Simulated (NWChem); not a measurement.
# CH3N (methanimine): PBE0/def2-TZVP

Aim: the vertical ionisation energy of CH3N (methanimine) at PBE0/def2-TZVP, from 2 runs. 

Program for the calculation: NWChem 7.3.0.

**The experiment to reproduce.**

NIST CCCBDB quotes, for the gas: dipole moment 2 D.

The runs below are set against these values where they give the same quantity.

### Step 1. The molecule

The species is CH3N (5 atoms), meant as a singlet with charge 0. SMILES: `C=N`. The coordinates come from a PBE0-D4/def2-TZVP relaxation.

Bond lengths: C1–N2 1.261 Å, C1–H3 1.096 Å, C1–H4 1.092 Å, N2–H5 1.021 Å. Angles: C1–N2–H5 111.0°, N2–C1–H3 124.9°, N2–C1–H4 118.8°, H3–C1–H4 116.3°.

### Step 2. The energy at PBE0/def2-TZVP

The input, m1.nw:

```
start m1
title "CH3N"
memory 2200 mb

geometry units angstrom noautosym nocenter noautoz
C    -0.037200   -0.386500    0.038000
N     0.623200    0.654300   -0.225900
H    -1.090200   -0.400600    0.342700
H     0.457500   -1.356900   -0.036200
H     0.046700    1.489800   -0.118600
end

basis "ao basis" spherical bse
* library def2-TZVP
end

dft
xc pbe0
grid fine
convergence energy 1e-08
maxiter 100
mulliken
noprint "final vectors analysis"
end

task dft energy
```

Command:

```bash
$ nwchem m1.nw > m1.out
```

The log of the run:

```text
[...]
          Wavefunction type:  closed shell.
          No. of atoms     :     5
          No. of electrons :    16
[...]
          Charge           :     0
          Spin multiplicity:     1
[...]
          AO basis - number of functions:    80
[...]
              XC Information
              --------------
                         PBE0 Method XC Functional
                     Hartree-Fock (Exact) Exchange  0.250
          PerdewBurkeErnzerhof Exchange Functional  0.750
            Perdew 1991 LDA Correlation Functional  1.000 local
           PerdewBurkeErnz. Correlation Functional  1.000 non-local
[...]
 d= 0,ls=0.0,diis     1    -94.5091366798 -1.28D+02  9.02D-03  3.73D-01     0.7
[...]
 d= 0,ls=0.0,diis    10    -94.5500444787 -4.15D-10  1.46D-07  3.32D-10     6.3
         Total DFT energy =      -94.550044478719
      One electron energy =     -192.322373719022
           Coulomb energy =       78.016100286334
    Exchange-Corr. energy =      -13.295690625420
 Nuclear repulsion energy =       33.051919579389
[...]
      Total Density - Mulliken Population Analysis
     ---------------------------------------------
    Atom       Charge   Shell Charges
 -----------   ------   -------------------------------------------------------
    1 C    6     6.14   0.86  1.12  0.54  0.62  0.12  1.28  1.16  0.34  0.03  0.07  0.01
    2 N    7     7.31   0.82  1.15  0.58  0.84  0.26  1.49  1.51  0.62  0.01  0.04  0.00
    3 H    1     0.89   0.27  0.48  0.12  0.02
    4 H    1     0.87   0.27  0.49  0.09  0.02
    5 H    1     0.79   0.27  0.42  0.07  0.04
[...]
```

Wall time 6.9 s (1 thread of Intel Xeon 6975P-C (Granite Rapids), shared host); peak memory 0.12 GiB.

### Step 3. The doublet cation, same level

The input, calc.nw:

```
START calc
TITLE "CH3N"
memory total 2200 mb
charge 1

GEOMETRY units angstroms noautosym nocenter noautoz
  C       -0.037200      -0.386500       0.038000
  N        0.623200       0.654300      -0.225900
  H       -1.090200      -0.400600       0.342700
  H        0.457500      -1.356900      -0.036200
  H        0.046700       1.489800      -0.118600
END

BASIS spherical bse
  * library def2-TZVP
END

DFT
  xc pbe0
  mult 2
  grid fine
  convergence energy 1e-08
  iterations 100
  mulliken
  print low
END

TASK dft
```

Command:

```bash
$ nwchem calc.nw > calc.out
```

The log of the run:

```text
[...]
 d= 0,ls=0.0,diis     1    -94.0121489687 -1.27D+02  6.57D-03  3.46D-01     1.1
[...]
 d= 0,ls=0.0,diis    13    -94.1635225059 -1.07D-09  6.08D-08  7.10D-11    12.1
[...]
         Total DFT energy =      -94.163522505876
      One electron energy =     -186.832705898991
           Coulomb energy =       72.579696311202
    Exchange-Corr. energy =      -12.962432497475
 Nuclear repulsion energy =       33.051919579389
[...]
      Total Density - Mulliken Population Analysis
     ---------------------------------------------
    Atom       Charge   Shell Charges
 -----------   ------   -------------------------------------------------------
    1 C    6     6.00   0.86  1.12  0.55  0.66  0.09  1.26  1.15  0.23  0.02  0.05  0.01
    2 N    7     6.92   0.82  1.15  0.58  0.83  0.15  1.47  1.48  0.39  0.01  0.04  0.00
    3 H    1     0.71   0.25  0.41  0.03  0.02
    4 H    1     0.73   0.25  0.42  0.03  0.02
    5 H    1     0.64   0.24  0.34  0.02  0.04
[...]
      <S2> =      0.7640 (Exact =     0.7500)
[...]
```

It took 13 s on 1 thread of Intel Xeon 6975P-C (Granite Rapids), shared host; peak memory 0.12 GiB.

### Step 4. Results

Level: PBE0/def2-TZVP.

| quantity | value |
| --- | --- |
| singlet CH3N: total energy | -94.55004 Eh |
| singlet CH3N: dipole moment | 2.01 D |
| doublet cation: total energy | -94.16352 Eh |
| doublet cation: ⟨S²⟩ | 0.764 |
| vertical ionisation energy (to the doublet cation) | 10.518 eV |

Removing an electron at fixed nuclei costs 10.52 eV (243 kcal/mol). At PBE0/def2-TZVP: The measured dipole moment is 2.00 D (NIST CCCBDB); the computed value is 0.01 D (0.6 %) too high.
